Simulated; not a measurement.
**C3H2O: vertical ionisation energy**

Aim: the vertical ionisation energy of C3H2O, as cation minus neutral at the neutral's geometry, on several levels, and how well −ε(HOMO) stands in for it.

Computed with an electronic-structure code, Gaussian basis. Level: unrestricted cation, the program's frozen cores in correlated methods.

Levels to be run: UKS PBE-D4/def2-TZVPP; UKS r2SCAN-D4/def2-TZVPP; UKS PBE0-D4/def2-TZVPP; UKS B3LYP-D4/def2-TZVPP; UKS wB97X-V/def2-TZVPP; UKS wB97M-V/def2-TZVPP; UKS B2PLYP/def2-TZVPP; UHF-CCSD(T)/def2-TZVPP; UHF-CCSD(T)/def2-QZVPP; extrapolation to the limit; then −ε(HOMO) from the neutral's earlier runs with LDA (SPW92), PBE-D4, revPBE-D4, BLYP-D4, r2SCAN-D4, B97M-V, PBE0-D4, B3LYP-D4, r2SCANh-D4, r2SCAN0-D4, HSE06-D4, BHLYP-D4, CAM-B3LYP-D4, LC-ωPBE, ωB97X-V, ωB97M-V.

### Step 1. The relaxed structure

All runs share one geometry, relaxed beforehand with PBE0-D4 in a triple-zeta def2 set.

SMILES `O=c1cc1`, 6 atoms, charge 0, spin multiplicity 1.

Atoms are counted from 1 here; the program's logs count them from 0.

Bond lengths: O1–C2 1.196 Å, C2–C3 1.424 Å, C2–C4 1.424 Å, C3–C4 1.339 Å, C3–H5 1.083 Å, C4–H6 1.083 Å. Angles: O1–C2–C3 152.0°, O1–C2–C4 152.0°, C3–C2–C4 56.1°, C2–C3–C4 62.0°, C2–C3–H5 154.0°, C4–C3–H5 144.1°, C2–C4–C3 62.0°, C2–C4–H6 154.0°, C3–C4–H6 144.1°.

### Step 2. Cation, UKS PBE-D4/def2-TZVPP

Contents of in.yaml:

```yaml
crystal:
  periodic: [false, false, false]
  atoms:
    - {symbol: O, position_ang: [-0.020132, -1.860645, 0.852058]}
    - {symbol: C, position_ang: [-0.008383, -0.772880, 0.353942]}
    - {symbol: C, position_ang: [0.589298, 0.229129, -0.462180]}
    - {symbol: C, position_ang: [-0.581244, 0.510078, 0.123637]}
    - {symbol: H, position_ang: [1.362111, 0.622759, -1.110324]}
    - {symbol: H, position_ang: [-1.341650, 1.271547, 0.242866]}
basis:
  gaussian: {orbitals: def2-TZVPP}
total_charge: 1
magnetization: {spin_polarized: true, initial_magnetization: 1}
hamiltonian: {xc: pbe, dispersion: d4}
```

Started as:

```bash
> dft run in.yaml --threads 2 --pin off --events-out ev --progress --plain --max-ram 32768MiB --backend cpu
```

After this run come: Cation, UKS r2SCAN-D4/def2-TZVPP; Cation, UKS PBE0-D4/def2-TZVPP; Cation, UKS B3LYP-D4/def2-TZVPP; Cation, UKS wB97X-V/def2-TZVPP; Cation, UKS wB97M-V/def2-TZVPP; Cation, UKS B2PLYP (frozen core)/def2-TZVPP; Cation, UHF-CCSD(T)/def2-TZVPP; Cation, UHF-CCSD(T)/def2-QZVPP.

Q: Predict the results of all the runs planned. Wanted: ionisation energy, CCSD(T)/CBS; nearest functional by difference; nearest −ε(HOMO); −ε(HOMO) of PBE; T1 of the cation.

**Answer**, as computed:

```
                        quantity               value
  ionisation energy, CCSD(T)/CBS             9.74 eV
nearest functional by difference   B2PLYP (-0.15 eV)
                nearest −ε(HOMO)  LC-ωPBE (-0.04 eV)
                 −ε(HOMO) of PBE             5.54 eV
                T1 of the cation               0.033
```

Energy differences with functionals land within 0.34 eV of the reference. The PBE orbital energy is 4.2 eV too small: a semilocal HOMO is no ionisation energy. Among orbital estimates LC-ωPBE comes nearest. Hartree-Fock falls 1.51 eV short, as the neutral has more correlation energy than the cation. The cation's T1 (from the report) is 0.033, near the customary mark of 0.045 for open shells, so the coupled-cluster value is less safe. The cation may have settled in a state other than its lowest; no search over hole states beyond the program's own was made.

**Sources of the measured values.**

Millimetre and submillimetre rotational spectroscopy of the gas gives, for the main isotopolog in its ground vibrational state, A₀ = 32040.6859 ± 0.0005 MHz and B₀ = 7825.00076 ± 0.00005 MHz [1]. These constants, like those below, refer to Watson's S reduction, and the uncertainties are one standard deviation [1].

Millimetre spectra of samples with natural isotopic composition give B₀ = 7816.5529 ± 0.0002 MHz with ¹³C at the carbonyl carbon, 7709.4761 ± 0.0001 MHz with ¹³C at one of the CH carbons, and 7344.8771 ± 0.0003 MHz with ¹⁸O [1]. For deuterium-enriched samples, A₀, B₀ and C₀ are 28049.092 ± 0.003, 7510.3156 ± 0.0001 and 5916.1823 ± 0.0001 MHz for the singly deuterated species, and 24535.524 ± 0.001, 7254.9417 ± 0.0001 and 5591.7853 ± 0.0001 MHz for the doubly deuterated one [1].

All these constants are averaged over zero-point vibration. For the main isotopolog, the equilibrium geometry given below implies static A and B values roughly half a per cent above the measured ones, a shift that far exceeds the experimental uncertainties.

A structure fit to the rotational constants of six isotopologs, with vibrational corrections calculated by all-electron MP2, gives semi-empirical equilibrium bond lengths of 120.05 ± 0.12 pm for C=O, 142.87 ± 0.10 pm for C–C, 134.468 ± 0.004 pm for C=C and 107.85 ± 0.02 pm for C–H [1]. The ring angle at the carbonyl carbon is 56.14 ± 0.04°, and the angle between the C–C and C–H bonds at a CH carbon is 153.73 ± 0.03° [1].

This geometry can be compared directly with an optimised structure, but it is not purely experimental, and the standard deviations of the fit may not cover errors in the calculated corrections. The C=O and C–C lengths are the least certain of the four, probably because the carbonyl carbon lies near the centre of mass: ¹³C substitution there lowers B₀ by only 8.448 MHz.

The dipole moment, quoted from earlier work, is 4.39 D and lies along the a axis, which coincides with the CO bond [1].

Sources

[1] "Rotational spectroscopy of isotopic cyclopropenone, $c$-H$_2$C$_3$O, and determination of its equilibrium structure" (2021, arXiv:2102.03570)

One of the runs behind this, the CCSD(T)/def2-QZVPP run (6 atoms in its input), took 20 s of wall time on one NVIDIA H100 GPU, with 2 threads of AMD EPYC 7R13. The host and GPU were shared, and the program was a development build.
